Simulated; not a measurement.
**C₂F (quartet): inputs that go wrong at a displaced geometry (v1)**

2 inputs are run for C₂F (quartet) as typed; the log has to tell whether the result can be used and what must change.

Program: an electronic-structure code, Gaussian basis. Level of theory: the settings change from run to run. These are calculated values, not measurements.

27 further runs of the same task are left out: 6 for a known fault of the program, 11 that didn't finish, 10 set aside as unsound or not needed.

### Step 1. What is computed

The geometry is a PBE0/def2-TZVP stationary point (not a proven minimum) with its atoms shifted at random (size 0.040 Å).

3 atoms, charge 0, spin multiplicity 4.

Atoms are counted from 1 here; the program's logs count them from 0.

Bond lengths: C1–C2 1.446 Å, C2–F3 1.300 Å. Angles: C1–C2–F3 121.8°.

### Step 2. Attempt 1

File in.yaml:

```yaml
crystal:
  periodic: [false, false, false]
  atoms:
    - {symbol: C, position_ang: [-0.020581, -0.245205, 1.409284]}
    - {symbol: C, position_ang: [-0.021414, 0.473279, 0.154424]}
    - {symbol: F, position_ang: [0.026550, -0.144187, -0.988569]}
basis:
  gaussian: {orbitals: def2-SVP}
correlation: {method: fic_mrcisd_q, electrons: valence, active_space: {window: {electrons: 5, orbitals: 5}}}
magnetization: {spin_polarized: true, initial_magnetization: 3}
```

The run is started by

```console
$ dft run in.yaml --threads 1 --pin off --events-out ev --progress --plain --max-ram 2393MiB
```

The program printed:

```text
Error: invalid value for `correlation.active_space`: it starts from restricted Hartree–Fock orbitals; set hamiltonian.xc: hf without magnetization.spin_polarized
```

It took 0.03 s on 1 thread of Arm Neoverse V1, shared host.

**Diagnosis.** The run was refused. An active space is asked on unrestricted orbitals. Cure: drop spin_polarized: true.

### Step 3. Attempt 2

File in.yaml:

```yaml
crystal:
  periodic: [false, false, false]
  atoms:
    - {symbol: C, position_ang: [-0.020581, -0.245205, 1.409284]}
    - {symbol: C, position_ang: [-0.021414, 0.473279, 0.154424]}
    - {symbol: F, position_ang: [0.026550, -0.144187, -0.988569]}
basis:
  gaussian: {orbitals: cc-pVDZ}
magnetization: {spin_polarized: false, initial_magnetization: 3}
correlation: {method: ccsd_t, frozen_orbitals: {C: 20}}
```

Launched as before.

The program printed:

```text
Functional definition: HF
  name "HF"
  cite "Fock, Z. Phys. 61, 126 (1930) doi:10.1007/BF01340294"
  parent pbe
  exchange = exact_x
  correlation = 0
Error: "frozen_orbitals" has no count for F
```

It took 0.03 s on 1 thread of Arm Neoverse V1, shared host.

What is wrong: The run was refused. The frozen-orbital counts are incomplete or too large. Cure: leave frozen_orbitals out, or give each element a count that its core has.

### Step 4. How the runs ended

```csv
attempt,level,ended,cause,time
1,"MRCISD+Q(5,5)/def2-SVP",refused,an active space is asked on unrestricted orbitals,0.03 s
2,CCSD(T) on ROHF/cc-pVDZ,refused,the frozen-orbital counts are incomplete or too large,0.03 s
```

2 refused.
